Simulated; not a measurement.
System: rutile GeO₂. Method: PBEsol (plane waves, PAW).

Run with plane-wave cutoff 520 eV, 8×8×12 k mesh (along the axes of the cell as run), Fermi–Dirac smearing 0.01 eV, scalar-relativistic PAW data made under PBE.

Shape and atoms are relaxed at each volume.

The direct gap at Γ against volume; x = 100 ln(V/9.425 Å³). One gap is withheld.

```csv
V (Å³/atom),x,gap (eV)
9.048,-4.08,?
9.236,-2.03,1.806
9.425,0.00,1.567
9.613,1.98,1.352
9.802,3.92,1.162
```

Question: Fit a straight line to the rows shown, give the volume deformation potential and predict the withheld gap.

Answer: Means of the 4 rows: x̄ = 0.968, ȳ = 1.4718 eV. Σ(x − x̄)(y − ȳ) = -2.1299 and Σ(x − x̄)² = 19.663, so the slope is -0.1083 eV per unit of x, and dE_g/d ln V = -10.8 eV. At x = -4.08: 1.4718 + (-0.1083) × (-4.08 − (0.968)) = 2.018 eV. The run gives 2.069 eV, 0.051 eV above the line, as the curve bends the same way over all rows.

Measured, for comparison: band gap 4.68 eV (temperature not stated, no zero-point or thermal correction, direct (forbidden), UV absorption; as tabulated in Mengle et al. (2019), arXiv:1905.10301).

Spin–orbit coupling is not included.

Note: the bulk modulus comes from volumes at which shape and atoms were relaxed.
